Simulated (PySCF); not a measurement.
For diamond, Hartree–Fock (PySCF, GTH pseudopotentials, Gaussian basis) gives:

| Property | Value |
|---|---|
| lattice parameter a | 3.557 Å |
| bulk modulus | 493 GPa |
| cohesive energy | 5.20 eV/atom |

Question: What does MP2 (PySCF, GTH pseudopotentials, Gaussian basis) give for the same quantities?

Answer: 
- lattice constant a: 3.547 Å (no clear change from Hartree–Fock: each lattice constant is uncertain by about 0.02 Å)
- bulk modulus: 458 GPa (drops by 7.1 %)
- cohesive energy: 7.91 eV/atom (increases by 2.71 eV/atom)

For comparison: lattice constant a 3.553 Å (measured, static lattice: zero-point anharmonic expansion removed, sources range from 3.543 to 3.555; as tabulated in Mejia-Rodriguez and Trickey (2018), arXiv:1807.09216); bulk modulus 455 GPa (measured, 0 K value with the zero-point phonon effect removed; as tabulated in Mejia-Rodriguez and Trickey (2018), arXiv:1807.09216); cohesive energy 7.55 eV/atom (measured, static lattice: zero-point vibration energy added; as tabulated in Mejia-Rodriguez and Trickey (2018), arXiv:1807.09216).

Changes are worked out from the printed values.

Unless a cell is named, each level is at its own relaxed cell (Hartree–Fock 5.63, MP2 5.58 Å³/atom).
